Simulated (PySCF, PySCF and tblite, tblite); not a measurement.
# C₄H₈: conformers and averaged spectra, part 2 of 3

PySCF and tblite. Atoms count from 0. The steps go on from the part before.

## (9) Couplings, conformer 1: B3LYP/pcJ-1

What the job is given:

```
{"job": {"xc": "B3LYP", "basis": "pcJ-1", "kind": "j"}, "charge": 0, "multiplicity": 1}
C      1.891306     0.105484     0.601944
C      0.829423    -0.489732     0.057351
C     -0.248141     0.196835    -0.721702
C     -1.630367     0.030061    -0.097334
H      2.638468    -0.459105     1.166251
H      2.054795     1.183769     0.500040
H      0.705611    -1.573261     0.190506
H     -0.265925    -0.215939    -1.746991
H     -0.003458     1.267159    -0.823365
H     -1.662224     0.465907     0.913003
H     -2.405289     0.521746    -0.704718
H     -1.902999    -1.033609    -0.007172
```

Log:

```text
coarse grid: 9304 points
cycle   1  E = -157.1580907583  dE =  1.164e-01  |g| = 4.039e-01  |ddm| = 2.528e+00
cycle   2  E = -157.1452589904  dE =  1.283e-02  |g| = 4.631e-01  |ddm| = 7.015e-01
cycle   3  E = -157.2023355157  dE = -5.708e-02  |g| = 2.887e-02  |ddm| = 3.810e-01
cycle   4  E = -157.2023115650  dE =  2.395e-05  |g| = 2.929e-02  |ddm| = 4.268e-02
cycle   5  E = -157.2025186393  dE = -2.071e-04  |g| = 6.544e-03  |ddm| = 2.389e-02
cycle   6  E = -157.2025286753  dE = -1.004e-05  |g| = 1.623e-03  |ddm| = 5.407e-03
cycle   7  E = -157.2025292879  dE = -6.125e-07  |g| = 2.699e-04  |ddm| = 1.300e-03
final grid: 87808 points
cycle   8  E = -157.2371229164  dE = -7.298e-05  |g| = 5.196e-03  |ddm| = 1.474e-02
cycle   9  E = -157.2371200785  dE =  2.838e-06  |g| = 6.085e-03  |ddm| = 8.592e-03
cycle  10  E = -157.2371296995  dE = -9.621e-06  |g| = 6.935e-04  |ddm| = 4.843e-03
cycle  11  E = -157.2371297116  dE = -1.212e-08  |g| = 6.525e-04  |ddm| = 9.330e-04
cycle  12  E = -157.2371298196  dE = -1.081e-07  |g| = 4.877e-05  |ddm| = 4.522e-04
cycle  13  E = -157.2371298202  dE = -5.216e-10  |g| = 1.352e-05  |ddm| = 4.440e-05
converged SCF energy = -157.2371298202

Indirect spin-spin couplings (Hz)
  i      j    bonds     total        FC       PSO       DSO        SD
  0 C    1 C    1     76.742    86.633   -10.022     0.131         -
  0 C    2 C    2      0.896     1.278    -0.328    -0.054         -
  0 C    3 C    3      4.098     4.023     0.137    -0.063         -
  0 C    4 H    1    168.176   167.095     0.574     0.507         -
  0 C    5 H    1    163.711   162.615     0.553     0.543         -
  0 C    6 H    2      1.167     2.910    -1.214    -0.529         -
  0 C    7 H    3      7.116     7.247     0.273    -0.404         -
  0 C    8 H    3      7.196     7.552    -0.348    -0.008         -
  0 C    9 H    4     -0.333    -0.309     0.058    -0.082         -
  0 C   10 H    4      0.784     0.784     0.338    -0.339         -
  0 C   11 H    4     -0.243    -0.238     0.276    -0.281         -
  1 C    2 C    1     44.960    46.246    -1.481     0.195         -
  1 C    3 C    2     -2.427    -2.208    -0.220     0.001         -
  1 C    4 H    2     -0.821     0.991    -1.275    -0.537         -
  1 C    5 H    2     -1.341     0.588    -1.414    -0.514         -
  1 C    6 H    1    157.184   156.116     0.298     0.770         -
  1 C    7 H    2     -7.806    -7.738     0.069    -0.137         -
  1 C    8 H    2     -3.903    -3.546    -0.191    -0.167         -
  1 C    9 H    3      2.180     2.145     0.017     0.018         -
  1 C   10 H    3     11.862    11.894     0.395    -0.428         -
  1 C   11 H    3      3.505     3.546    -0.064     0.023         -
  2 C    3 C    1     36.417    36.442    -0.187     0.162         -
  2 C    4 H    3     12.433    12.530     0.387    -0.484         -
  2 C    5 H    3      7.845     7.999    -0.124    -0.030         -
  2 C    6 H    2      5.577     5.721     0.120    -0.264         -
  2 C    7 H    1    130.499   128.675     1.042     0.782         -
  2 C    8 H    1    132.298   130.574     0.920     0.804         -
  2 C    9 H    2     -3.707    -3.741     0.244    -0.210         -
  2 C   10 H    2     -2.742    -2.755     0.241    -0.228         -
  2 C   11 H    2     -3.779    -3.837     0.277    -0.219         -
  3 C    4 H    4     -1.679    -1.674     0.284    -0.289         -
  3 C    5 H    4     -1.820    -1.797     0.161    -0.184         -
  3 C    6 H    3      3.001     3.001     0.062    -0.062         -
  3 C    7 H    2     -6.141    -6.154     0.246    -0.232         -
  3 C    8 H    2     -3.085    -3.091     0.244    -0.238         -
  3 C    9 H    1    134.396   132.668     1.163     0.566         -
  3 C   10 H    1    133.054   131.278     1.234     0.542         -
  3 C   11 H    1    131.758   129.960     1.231     0.567         -
  4 H    5 H    2      2.389     2.164     3.721    -3.496         -
  4 H    6 H    3     11.142    11.608     0.172    -0.637         -
  4 H    7 H    4     -2.636    -2.502     1.510    -1.644         -
  4 H    8 H    4     -0.329    -0.145     1.513    -1.698         -
  4 H    9 H    5      0.154     0.237     0.673    -0.756         -
  5 H    6 H    3     17.843    18.384     2.725    -3.266         -
  5 H    7 H    4     -3.039    -2.890     1.039    -1.188         -
  5 H    8 H    4     -0.586    -0.576    -1.450     1.439         -
  5 H   10 H    5     -0.326    -0.249     0.813    -0.890         -
  6 H    7 H    3      4.300     4.366     0.634    -0.701         -
  6 H    8 H    3     12.476    12.618     2.767    -2.908         -
  6 H    9 H    4     -0.297    -0.215     0.587    -0.669         -
  6 H   10 H    4     -0.303    -0.237     1.508    -1.574         -
  6 H   11 H    4     -0.254    -0.281    -0.916     0.943         -
  7 H    8 H    2    -14.882   -14.992     2.226    -2.116         -
  7 H    9 H    3     17.028    17.123     2.803    -2.898         -
  7 H   10 H    3      4.706     4.815     0.442    -0.552         -
  7 H   11 H    3      4.110     4.207     0.564    -0.661         -
  8 H    9 H    3      4.617     4.726     0.510    -0.619         -
  8 H   10 H    3      3.425     3.544     0.474    -0.593         -
  8 H   11 H    3     16.639    16.736     2.777    -2.875         -
  9 H   10 H    2    -13.543   -13.597     2.738    -2.684         -
  9 H   11 H    2    -13.852   -13.920     2.630    -2.561         -
 10 H   11 H    2    -14.268   -14.338     2.717    -2.646         -
```

It took 11 s on 1 thread of Arm Neoverse V2, shared host; peak memory 0.84 GiB.

In short: HOMO -7.13 eV, LUMO 0.19 eV; dipole 0.37 D.

## (10) Couplings, conformer 2: B3LYP/pcJ-1

What the job is given:

```
{"job": {"xc": "B3LYP", "basis": "pcJ-1", "kind": "j"}, "charge": 0, "multiplicity": 1}
C      1.561054     0.727159    -0.392056
C      1.032291    -0.452379    -0.063515
C     -0.399134    -0.866052    -0.220636
C     -1.329387     0.173078    -0.819666
H      2.622924     0.933305    -0.236602
H      0.962568     1.532246    -0.826476
H      1.691813    -1.215083     0.368852
H     -0.775944    -1.180108     0.769724
H     -0.425432    -1.788677    -0.828587
H     -1.361620     1.086186    -0.204766
H     -1.007600     0.464747    -1.831773
H     -2.355772    -0.214736    -0.894644
```

Log:

```text
coarse grid: 9304 points
cycle   1  E = -157.1562541898  dE =  1.303e-01  |g| = 4.129e-01  |ddm| = 2.555e+00
cycle   2  E = -157.1393370271  dE =  1.692e-02  |g| = 4.880e-01  |ddm| = 7.277e-01
cycle   3  E = -157.2022432240  dE = -6.291e-02  |g| = 2.500e-02  |ddm| = 4.017e-01
cycle   4  E = -157.2023198117  dE = -7.659e-05  |g| = 1.586e-02  |ddm| = 3.446e-02
cycle   5  E = -157.2023716197  dE = -5.181e-05  |g| = 6.623e-03  |ddm| = 1.602e-02
cycle   6  E = -157.2023816460  dE = -1.003e-05  |g| = 1.649e-03  |ddm| = 5.223e-03
cycle   7  E = -157.2023822920  dE = -6.460e-07  |g| = 3.549e-04  |ddm| = 1.392e-03
final grid: 87808 points
cycle   8  E = -157.2365397310  dE = -8.068e-05  |g| = 5.199e-03  |ddm| = 1.984e-02
cycle   9  E = -157.2365371577  dE =  2.573e-06  |g| = 6.014e-03  |ddm| = 8.385e-03
cycle  10  E = -157.2365465101  dE = -9.352e-06  |g| = 3.106e-04  |ddm| = 4.669e-03
cycle  11  E = -157.2365465216  dE = -1.154e-08  |g| = 1.984e-04  |ddm| = 4.051e-04
cycle  12  E = -157.2365465304  dE = -8.761e-09  |g| = 5.758e-05  |ddm| = 1.673e-04
cycle  13  E = -157.2365465312  dE = -7.985e-10  |g| = 1.853e-05  |ddm| = 5.908e-05
converged SCF energy = -157.2365465312

Indirect spin-spin couplings (Hz)
  i      j    bonds     total        FC       PSO       DSO        SD
  0 C    1 C    1     77.504    87.315    -9.946     0.135         -
  0 C    2 C    2     -0.247     0.202    -0.393    -0.056         -
  0 C    3 C    3      5.375     5.446    -0.070    -0.001         -
  0 C    4 H    1    168.546   167.415     0.604     0.527         -
  0 C    5 H    1    163.614   162.495     0.531     0.587         -
  0 C    6 H    2      0.160     1.903    -1.217    -0.526         -
  0 C    7 H    3      6.439     6.556     0.307    -0.424         -
  0 C    8 H    3      6.439     6.556     0.308    -0.426         -
  0 C   11 H    4      0.863     0.954     0.274    -0.365         -
  1 C    2 C    1     44.576    45.861    -1.480     0.195         -
  1 C    3 C    2     -1.443    -1.227    -0.203    -0.013         -
  1 C    4 H    2     -0.318     1.499    -1.288    -0.529         -
  1 C    5 H    2     -1.702     0.220    -1.418    -0.504         -
  1 C    6 H    1    158.412   157.331     0.335     0.746         -
  1 C    7 H    2     -7.884    -7.802     0.046    -0.127         -
  1 C    8 H    2     -7.856    -7.772     0.044    -0.128         -
  1 C    9 H    3      2.153     2.317    -0.113    -0.052         -
  1 C   10 H    3      2.125     2.287    -0.110    -0.052         -
  1 C   11 H    3     12.071    12.169     0.342    -0.440         -
  2 C    3 C    1     38.009    38.212    -0.369     0.166         -
  2 C    4 H    3     11.264    11.406     0.344    -0.485         -
  2 C    5 H    3      6.445     6.561    -0.043    -0.072         -
  2 C    6 H    2      5.562     5.752     0.075    -0.266         -
  2 C    7 H    1    129.735   127.876     1.075     0.785         -
  2 C    8 H    1    129.847   127.989     1.074     0.784         -
  2 C    9 H    2     -4.156    -4.209     0.259    -0.206         -
  2 C   10 H    2     -4.160    -4.212     0.258    -0.205         -
  2 C   11 H    2     -2.505    -2.499     0.219    -0.225         -
  3 C    4 H    4      0.482     0.506     0.315    -0.340         -
  3 C    5 H    4      0.233     0.166    -0.182     0.249         -
  3 C    6 H    3      7.169     7.235     0.407    -0.473         -
  3 C    7 H    2     -3.472    -3.464     0.230    -0.238         -
  3 C    8 H    2     -3.445    -3.437     0.231    -0.239         -
  3 C    9 H    1    132.035   130.215     1.218     0.602         -
  3 C   10 H    1    132.029   130.209     1.218     0.602         -
  3 C   11 H    1    133.192   131.357     1.273     0.562         -
  4 H    5 H    2      1.681     1.434     3.645    -3.398         -
  4 H    6 H    3     11.969    12.441     0.149    -0.621         -
  4 H    7 H    4     -3.221    -3.082     1.507    -1.645         -
  4 H    8 H    4     -3.197    -3.059     1.508    -1.647         -
  4 H   11 H    5     -0.197    -0.091     1.433    -1.539         -
  5 H    6 H    3     18.669    19.209     2.714    -3.254         -
  5 H    7 H    4     -3.338    -3.172     1.231    -1.397         -
  5 H    8 H    4     -3.319    -3.152     1.238    -1.404         -
  6 H    7 H    3      4.431     4.505     0.455    -0.529         -
  6 H    8 H    3      4.466     4.539     0.449    -0.522         -
  6 H    9 H    4     -0.710    -0.580     1.504    -1.633         -
  6 H   10 H    4     -0.709    -0.581     1.501    -1.630         -
  6 H   11 H    4      0.735     0.792     1.665    -1.721         -
  7 H    8 H    2    -22.439   -22.581     2.147    -2.004         -
  7 H    9 H    3      3.857     3.985     0.527    -0.654         -
  7 H   10 H    3     16.120    16.217     2.788    -2.884         -
  7 H   11 H    3      4.118     4.236     0.430    -0.548         -
  8 H    9 H    3     16.149    16.246     2.788    -2.884         -
  8 H   10 H    3      3.899     4.026     0.522    -0.649         -
  8 H   11 H    3      4.066     4.185     0.437    -0.555         -
  9 H   10 H    2    -13.589   -13.685     2.564    -2.468         -
  9 H   11 H    2    -14.277   -14.350     2.671    -2.598         -
 10 H   11 H    2    -14.262   -14.334     2.673    -2.600         -
```

Wall time 11 s (1 thread of Arm Neoverse V2, shared host); peak memory 0.79 GiB.

In short: HOMO -7.08 eV, LUMO 0.33 eV; dipole 0.47 D.

## (11) Boltzmann average: properties at WP04/pcSseg-1 in chloroform

What the job is given:

```
{"job": {"study": "conf", "smiles": "C=CCC", "search": {"seed": 265, "n_embed": 90, "ff_keep": 14, "window": 3.0, "nmax": 8, "temps": [250, 273.15, 298.15, 323.15, 373.15], "t_ref": 298.15, "order": 0.002, "geom": true}, "level": {"nmr": {"xc": "WP04", "basis": "pcSseg-1", "solvent": "chloroform"}, "sp": {"xc": "PBE0", "basis": "def2-TZVP", "solvent": "chloroform"}, "j": {"xc": "B3LYP", "basis": "pcJ-1", "top": 4}}, "kind": "conf"}, "charge": 0, "multiplicity": 1}
C      1.891306     0.105484     0.601944
C      0.829423    -0.489732     0.057351
C     -0.248141     0.196835    -0.721702
C     -1.630367     0.030061    -0.097334
H      2.638468    -0.459105     1.166251
H      2.054795     1.183769     0.500040
H      0.705611    -1.573261     0.190506
H     -0.265925    -0.215939    -1.746991
H     -0.003458     1.267159    -0.823365
H     -1.662224     0.465907     0.913003
H     -2.405289     0.521746    -0.704718
H     -1.902999    -1.033609    -0.007172
```

Log:

```text
conformer  sym    E(xTB)   E(DFT)   G(298.15 K)  weight  dipole/D
    1     C1      0.000    0.084    0.000   0.7012    0.535
    2     Cs      0.614    0.000    0.505   0.2988    0.648

mean shielding (ppm) by class
class atoms           250 K   273.15 K   298.15 K   323.15 K   373.15 K
  0 C  0             53.659     53.661     53.663     53.665      53.67
  1 C  1              23.66      23.66     23.661     23.662     23.665
  2 C  2            140.389    140.391    140.394    140.397    140.404
  3 C  3            156.174    156.177    156.181    156.186    156.196
  4 H  4             26.567     26.567     26.567     26.567     26.567
  5 H  5              26.52      26.52      26.52      26.52      26.52
  6 H  6              25.75      25.75      25.75     25.749     25.749
  7 H  7,8           29.567     29.567     29.567     29.567     29.567
  8 H  9,10,11       30.522     30.522     30.522     30.522     30.522
```

The search (ETKDG and KDG, MMFF94s, GFN2-xTB) embedded 90 structures, kept 2 distinct ones after the force field and 2 after xTB; 2 were carried on (window 3.0 kcal/mol at the search's own energies). Energies: PBE0/def2-TZVP in chloroform with D3(BJ).

The conformers at 298 K:

```csv
no.,group,mirror pair,ΔE xTB,ΔE DFT,ΔG,weight (%),μ (D),C0–C1–C2–C3 (°),"A, B, C (GHz)"
1,C1,yes,0.00,0.08,0.00,70.1,0.54,-120,"22.79, 4.14, 4.04"
2,Cs,no,0.61,0.00,0.51,29.9,0.65,0,"15.45, 5.56, 4.31"
```

Energies in kcal/mol. ΔG holds xTB vibrations and rotation, symmetry numbers and mirror pairs.

Weights (%) by temperature:

```csv
no.,250 K,273 K,298 K,323 K,373 K
1,70.3,70.2,70.1,70.0,69.8
2,29.7,29.8,29.9,30.0,30.2
```

How the weights hang on the way they are made:

```csv
scheme,1,2,mean μ (D)
DFT free energy,70,30,0.57
"DFT energy, symmetry counted",63,37,0.58
DFT energy alone,46,54,0.60
"xTB energy, symmetry counted",85,15,0.55
xTB free energy,88,12,0.55
lowest conformer only,100,0,0.54
equal weights,50,50,0.59
conformers found from three starts alone,100,0,0.54
```

Shifts against references run at the same level (¹H TMS 31.55, ¹³C TMS 173.1 ppm of shielding), by class of atoms, at 298 K:

```csv
atoms,environment,no. 1,no. 2,average,measured
C1,alkene CH,149.8,148.6,149.5,–
C0,terminal =CH2 carbon,120.2,117.8,119.5,–
C2,allylic sp3 CH2,33.8,30.3,32.7,27.4
C3,methyl carbon,18.4,13.4,16.9,13.4
H6,hydrogen on an alkene CH,5.73,5.96,5.80,–
H5,hydrogen on a terminal =CH2 carbon,5.06,4.96,5.03,–
H4,hydrogen on a terminal =CH2 carbon,4.96,5.02,4.98,–
"H7, H8",hydrogen on an allylic sp3 CH2,1.97,2.01,1.98,2.00
"H9, H10, H11",hydrogen on a methyl carbon,1.01,1.07,1.03,1.00
```

Measured: solution, not stated per compound (mostly CDCl3 or CCl4); Pretsch, Buehlmann, Badertscher, Structure Determination of Organic Compounds, 4th ed. (2009).

Couplings (Hz, B3LYP/pcJ-1; one pair named for each class), from conformers that hold 100 % of the weight:

```csv
pair,bonds,no. 1,no. 2,average
C0–H4,1,168.2,168.6,168.3
C0–H5,1,163.7,163.6,163.7
C1–H6,1,157.2,158.4,157.6
C3–H9,1,133.1,132.4,132.9
C2–H7,1,131.4,129.8,130.9
C0–C1,1,76.7,77.5,77.0
C1–C2,1,45.0,44.6,44.9
C2–C3,1,36.4,38.0,36.9
H7–H8,2,-14.9,-22.4,-17.1
H9–H10,2,-13.9,-14.0,-13.9
C1–H7,2,-5.8,-7.9,-6.5
C2–H6,2,5.6,5.6,5.6
C3–H7,2,-4.6,-3.5,-4.3
C2–H9,2,-3.4,-3.6,-3.5
H4–H5,2,2.4,1.7,2.2
C1–H5,2,-1.3,-1.7,-1.4
H5–H6,3,17.8,18.7,18.1
C2–H4,3,12.4,11.3,12.1
H4–H6,3,11.1,12.0,11.4
H7–H9,3,8.4,8.0,8.3
C2–H5,3,7.8,6.4,7.4
H6–H7,3,8.4,4.5,7.2
C0–H7,3,7.2,6.4,6.9
C1–H9,3,5.8,5.5,5.7
H5–H7,4,-1.8,-3.3,-2.3
H4–H7,4,-1.5,-3.2,-2.0
C3–H5,4,-1.8,0.2,-1.2
C3–H4,4,-1.7,0.5,-1.0
```

Effective distances for nuclear Overhauser effects, ⟨r⁻⁶⟩^(−1/6) over all pairs of two classes (Å): H4···H5 1.86; H4···H6 2.43; H7···H9 2.63; H6···H7 2.65; H5···H7 2.83; H5···H6 3.08; H5···H9 3.12; H6···H9 3.16.

## (12) Shieldings, conformer 1: wB97X-D/pcSseg-1

What the job is given:

```
{"job": {"xc": "wB97X-D", "basis": "pcSseg-1", "kind": "nmr", "pop": false}, "charge": 0, "multiplicity": 1}
C      1.891306     0.105484     0.601944
C      0.829423    -0.489732     0.057351
C     -0.248141     0.196835    -0.721702
C     -1.630367     0.030061    -0.097334
H      2.638468    -0.459105     1.166251
H      2.054795     1.183769     0.500040
H      0.705611    -1.573261     0.190506
H     -0.265925    -0.215939    -1.746991
H     -0.003458     1.267159    -0.823365
H     -1.662224     0.465907     0.913003
H     -2.405289     0.521746    -0.704718
H     -1.902999    -1.033609    -0.007172
```

Log:

```text
coarse grid: 9304 points
cycle   1  E = -157.1037636012  dE =  2.845e-01  |g| = 2.215e-01  |ddm| = 2.793e+00
cycle   2  E = -157.1144358590  dE = -1.067e-02  |g| = 1.326e-01  |ddm| = 2.923e-01
cycle   3  E = -157.1188595023  dE = -4.424e-03  |g| = 1.894e-02  |ddm| = 1.036e-01
cycle   4  E = -157.1189780169  dE = -1.185e-04  |g| = 4.736e-03  |ddm| = 2.597e-02
cycle   5  E = -157.1189831489  dE = -5.132e-06  |g| = 1.951e-03  |ddm| = 4.979e-03
final grid: 87808 points
cycle   6  E = -157.1449892665  dE = -1.429e-04  |g| = 3.333e-03  |ddm| = 3.444e-02
cycle   7  E = -157.1449911726  dE = -1.906e-06  |g| = 2.459e-03  |ddm| = 6.863e-03
cycle   8  E = -157.1449925293  dE = -1.357e-06  |g| = 7.442e-04  |ddm| = 2.232e-03
cycle   9  E = -157.1449926833  dE = -1.540e-07  |g| = 7.124e-05  |ddm| = 1.026e-03
cycle  10  E = -157.1449926851  dE = -1.824e-09  |g| = 3.641e-05  |ddm| = 1.574e-04
cycle  11  E = -157.1449926855  dE = -3.963e-10  |g| = 5.631e-06  |ddm| = 5.673e-05
converged SCF energy = -157.1449926855

GIAO shielding tensors (ppm)
atom      isotropic    diamagn.    paramagn.     s11        s22        s33       span
  0 C       61.915     254.451    -192.536    -53.277     85.686    153.337    206.614
  1 C       33.988     257.234    -223.247    -93.708     43.569    152.102    245.810
  2 C      153.178     246.397     -93.220    142.960    147.455    169.118     26.157
  3 C      167.867     247.014     -79.147    157.515    162.803    183.283     25.768
  4 H       26.184      29.300      -3.116     23.352     25.212     29.989      6.637
  5 H       26.038      31.118      -5.080     22.759     25.526     29.829      7.071
  6 H       25.433      31.802      -6.369     23.204     24.821     28.272      5.068
  7 H       29.328      30.070      -0.742     25.403     27.994     34.588      9.185
  8 H       29.538      31.581      -2.044     25.819     28.964     33.829      8.010
  9 H       30.521      30.067       0.455     26.789     28.776     35.999      9.210
 10 H       30.249      28.775       1.474     26.195     27.576     36.974     10.779
 11 H       30.340      29.814       0.526     26.603     28.459     35.958      9.354
```

Run time: 5.6 s. Hardware: 1 thread of Arm Neoverse V2, shared host; peak memory 0.54 GiB.

Key values: HOMO -9.25 eV, LUMO 2.25 eV; dipole 0.39 D.

## (13) Single-point energy, conformer 1: OPBE/pcseg-1

Changed since step 12:

```diff
@@ -1,2 +1,2 @@
-{"job": {"xc": "wB97X-D", "basis": "pcSseg-1", "kind": "nmr", "pop": false}, "charge": 0, "multiplicity": 1}
+{"job": {"xc": "OPBE", "basis": "pcseg-1", "kind": "sp"}, "charge": 0, "multiplicity": 1}
 C      1.891306     0.105484     0.601944
```

Log:

```text
coarse grid: 9304 points
cycle   1  E = -157.0515764190  dE =  6.259e-02  |g| = 4.283e-01  |ddm| = 3.141e+00
cycle   2  E = -157.0032885010  dE =  4.829e-02  |g| = 6.037e-01  |ddm| = 1.140e+00
cycle   3  E = -157.1066964261  dE = -1.034e-01  |g| = 4.730e-02  |ddm| = 6.677e-01
cycle   4  E = -157.1068384797  dE = -1.421e-04  |g| = 3.999e-02  |ddm| = 7.945e-02
cycle   5  E = -157.1072669293  dE = -4.284e-04  |g| = 8.710e-03  |ddm| = 4.301e-02
cycle   6  E = -157.1072856941  dE = -1.876e-05  |g| = 2.723e-03  |ddm| = 9.989e-03
cycle   7  E = -157.1072875715  dE = -1.877e-06  |g| = 3.895e-04  |ddm| = 2.977e-03
final grid: 87808 points
cycle   8  E = -157.1172170947  dE = -4.403e-05  |g| = 8.028e-03  |ddm| = 3.420e-02
cycle   9  E = -157.1171973355  dE =  1.976e-05  |g| = 1.164e-02  |ddm| = 1.971e-02
cycle  10  E = -157.1172342967  dE = -3.696e-05  |g| = 1.936e-03  |ddm| = 1.231e-02
cycle  11  E = -157.1172353222  dE = -1.026e-06  |g| = 3.405e-04  |ddm| = 2.076e-03
cycle  12  E = -157.1172353526  dE = -3.034e-08  |g| = 8.431e-05  |ddm| = 3.610e-04
cycle  13  E = -157.1172353543  dE = -1.768e-09  |g| = 1.967e-05  |ddm| = 1.010e-04
cycle  14  E = -157.1172353544  dE = -9.817e-11  |g| = 3.594e-06  |ddm| = 2.528e-05
converged SCF energy = -157.1172353544
```

It took 4.1 s on 1 thread of Arm Neoverse V2, shared host; peak memory 0.54 GiB.

This run: HOMO -6.24 eV, LUMO -0.54 eV; dipole 0.42 D.

(Continued in part 3 of 3.)
